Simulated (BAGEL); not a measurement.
# HOF (hypofluorous acid): B3LYP/aug-cc-pVTZ (density fitting with cc-pvqz-jkfit)

What is the energy change on altering one bond length of HOF (hypofluorous acid) at B3LYP/aug-cc-pVTZ (density fitting with cc-pvqz-jkfit)? 

The calculation is run with BAGEL 1.2.2.

7 further runs of the same task are left out: 7 set aside as unsound or not needed.

**Measured values to compare with.**

NIST CCCBDB; in doubt, as an older value, an estimate or one at odds with other calculations quotes, for the gas: dipole moment 2.23 D.

The results are compared with them further down.

## (1) The molecule

HOF has 3 atoms, charge 0, and is taken as a singlet. As SMILES, `OF`. The shape is that of a PBE0-D4/def2-TZVP optimisation.

Bond lengths: O1–F2 1.406 Å, O1–H3 0.969 Å. Angles: F2–O1–H3 99.1°.

## (2) A single-point energy at B3LYP/aug-cc-pVTZ (density fitting with cc-pvqz-jkfit)

Input file calc.json:

```json
{ "bagel": [

{
  "title": "molecule",
  "basis": "aug-cc-pvtz.json",
  "df_basis": "cc-pvqz-jkfit",
  "angstrom": "true",
  "geometry": [
    { "atom": "O", "xyz": [       0.430590,      -0.210340,       0.216330 ] },
    { "atom": "F", "xyz": [      -0.221910,       1.014620,      -0.010980 ] },
    { "atom": "H", "xyz": [      -0.208690,      -0.804280,      -0.205350 ] }
  ]
},

{ "title": "ks", "xc_func": "b3lyp" },

{ "title": "print", "file": "orbitals.molden", "orbitals": "true" }

]}
```

The basis set aug-cc-pVTZ is read from a file made from the Basis Set Exchange's data (not shown).

The run is started by

```console
$ BAGEL_NUM_THREADS=1 BAGEL calc.json > calc.out
```

What it wrote:

```text
* using 1 threads per process

  ===============================================================
  ===============================================================

  *** Geometry ***

  { "atom" : "O", "xyz" : [      0.813697,     -0.397485,      0.408804 ] },
  { "atom" : "F", "xyz" : [     -0.419349,      1.917354,     -0.020749 ] },
  { "atom" : "H", "xyz" : [     -0.394367,     -1.519869,     -0.388055 ] },

  Number of auxiliary basis functions:      263

  Since a DF basis is specified, we compute 2- and 3-index integrals:
    o Being stored without compression. Storage requirement is 0.028 GB

  Number of basis functions:      115
  Number of electrons      :       18

    * METHOD: MOLECULE                             0.08

  *** Kohn-Sham DFT ***

    * Removing 3189 points whose weight is below 1.00e-10
    * Grid points: 41529

  === Nuclear Repulsion ===
    34.0627011079

       - DIIS with orbital gradients will be used.

  === KS iteration (b3lyp / aug-cc-pvtz.json) ===
      0       -151.67435614          0.12306314           0.15
      1       -144.12572176          0.17380134           0.15
      2       -163.49554362          0.13745230           0.15
      3       -175.02589286          0.03697058           0.15
      4       -174.76218067          0.04628558           0.15
      5       -175.53315359          0.01536366           0.15
      6       -175.59505769          0.00706667           0.15
      7       -175.61025880          0.00251943           0.14
      8       -175.61279979          0.00020544           0.15
      9       -175.61281519          0.00005307           0.15
     10       -175.61281590          0.00000518           0.15
     11       -175.61281591          0.00000110           0.15
     12       -175.61281591          0.00000027           0.14
     13       -175.61281591          0.00000010           0.14
     14       -175.61281591          0.00000002           0.15
     15       -175.61281591          0.00000000           0.14
    * SCF iteration converged.

    * Permanent dipole moment:
           (    0.331162,     0.621066,     0.253197) a.u.

    * METHOD: KS                                   2.50

    * METHOD: PRINT                                0.02

  ===============================================================
```

Run time: 2.8 s. Hardware: 1 thread of Arm Neoverse V2, shared host; peak memory 0.25 GiB.

## (3) The distorted shape

Input file input.json:

```json
{ "bagel" : [

{
  "title" : "molecule",
  "basis" : "aug-cc-pvtz.json",
  "df_basis" : "cc-pvqz-jkfit",
  "angstrom" : true,
  "geometry" : [
    { "atom" : "O", "xyz" : [       0.526465,      -0.121265,       0.279571 ] },
    { "atom" : "F", "xyz" : [      -0.126035,       1.103695,       0.052261 ] },
    { "atom" : "H", "xyz" : [      -0.208690,      -0.804280,      -0.205350 ] }
  ]
},

{
  "title" : "ks",
  "xc_func" : "b3lyp"
},

{
  "title" : "print",
  "file" : "orbitals.molden",
  "orbitals" : true
}

]}
```

The basis set aug-cc-pVTZ is read from a file made from the Basis Set Exchange's data (not shown).

The run is started by

```console
$ BAGEL_NUM_THREADS=1 BAGEL input.json > input.out
```

What it wrote:

```text
* using 1 threads per process

  ===============================================================
  ===============================================================

  *** Geometry ***

  { "atom" : "O", "xyz" : [      0.994875,     -0.229158,      0.528313 ] },
  { "atom" : "F", "xyz" : [     -0.238172,      2.085681,      0.098759 ] },
  { "atom" : "H", "xyz" : [     -0.394367,     -1.519869,     -0.388055 ] },

  Number of auxiliary basis functions:      263

  Since a DF basis is specified, we compute 2- and 3-index integrals:
    o Being stored without compression. Storage requirement is 0.028 GB

  Number of basis functions:      115
  Number of electrons      :       18

    * METHOD: MOLECULE                             0.08

  *** Kohn-Sham DFT ***

    * Removing 3011 points whose weight is below 1.00e-10
    * Grid points: 41707

  === Nuclear Repulsion ===
    33.3609564735

       - DIIS with orbital gradients will be used.

  === KS iteration (b3lyp / aug-cc-pvtz.json) ===
      0       -151.61631967          0.12030854           0.15
      1       -143.38273830          0.16515201           0.16
      2       -163.41379741          0.13194129           0.14
      3       -174.94897600          0.03584756           0.14
      4       -174.73725707          0.04566640           0.15
      5       -175.52567057          0.01451723           0.15
      6       -175.58264822          0.00666938           0.15
      7       -175.59729767          0.00228831           0.15
      8       -175.59951054          0.00022985           0.15
      9       -175.59952797          0.00007856           0.14
     10       -175.59952967          0.00000663           0.15
     11       -175.59952969          0.00000131           0.15
     12       -175.59952969          0.00000035           0.15
     13       -175.59952969          0.00000014           0.15
     14       -175.59952969          0.00000003           0.14
     15       -175.59952969          0.00000000           0.14
    * SCF iteration converged.

    * Permanent dipole moment:
           (    0.358968,     0.658094,     0.272784) a.u.

    * METHOD: KS                                   2.52

    * METHOD: PRINT                                0.02

  ===============================================================
```

It took 2.8 s on 1 thread of Arm Neoverse V2, shared host; peak memory 0.25 GiB.

## (4) Summary of results

At B3LYP/aug-cc-pVTZ (density fitting with cc-pvqz-jkfit):

| quantity | value |
| --- | --- |
| first shape: total energy | -175.61282 Eh |
| first shape: dipole moment | 1.90 D |
| first shape: HOMO energy | -9.01 eV |
| first shape: LUMO energy | -1.69 eV |
| first shape: HOMO–LUMO gap | 7.32 eV |
| distorted shape: total energy | -175.59953 Eh |
| distorted shape: dipole moment | 2.03 D |
| distorted shape: HOMO energy | -8.86 eV |
| distorted shape: LUMO energy | -1.67 eV |
| distorted shape: HOMO–LUMO gap | 7.19 eV |
| energy change with the O1–H3 bond stretched from 0.969 to 1.115 Å | 0.362 eV |

What this shows: With the O1–H3 bond stretched from 0.969 to 1.115 Å the energy rises by 0.36 eV (34.9 kJ/mol). The first shape isn't relaxed at this level, so the change isn't measured from a minimum. Experiment gives 2.23 D for the dipole moment (NIST CCCBDB; in doubt, as an older value, an estimate or one at odds with other calculations), so the computed value is 0.33 D (15 %) too low.
